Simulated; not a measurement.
**Question.** BeO (wurtzite, space group No. 186) is relaxed with DFT-PBE with PAW potentials. What lattice parameters of the conventional cell result?

**Answer.** a = 2.712 Å, c = 4.404 Å.

**Question.** Give the free coordinates with the occupied sites.

**Answer.** In one choice of origin and axes:

```json
[
 {"atom": "Be", "site": "2b", "symmetry": "3m.", "x": "0.6667", "y": "0.3333", "z": "0.4999"},
 {"atom": "O", "site": "2b", "symmetry": "3m.", "x": "0.3333", "y": "0.6667", "z": "0.3776"}
]
```

**Question.** Is it a metal or does it have a gap at this level?

**Answer.** A gap of 7.45 eV, direct.

Measured, for comparison: gap (eV) 11.29 [Γ/Γ; static lattice; as given in Anna Miglio, Véronique Brousseau-Couture, Emile Godbout et al., npj Computational Materials (2020), arXiv:2011.12765] against 7.45. The calculation is for a static lattice.

Space group P6_3mc (wurtzite). The cell was relaxed with PBE under the symmetry of its start.

Potentials: the later of the program's two PAW sets.
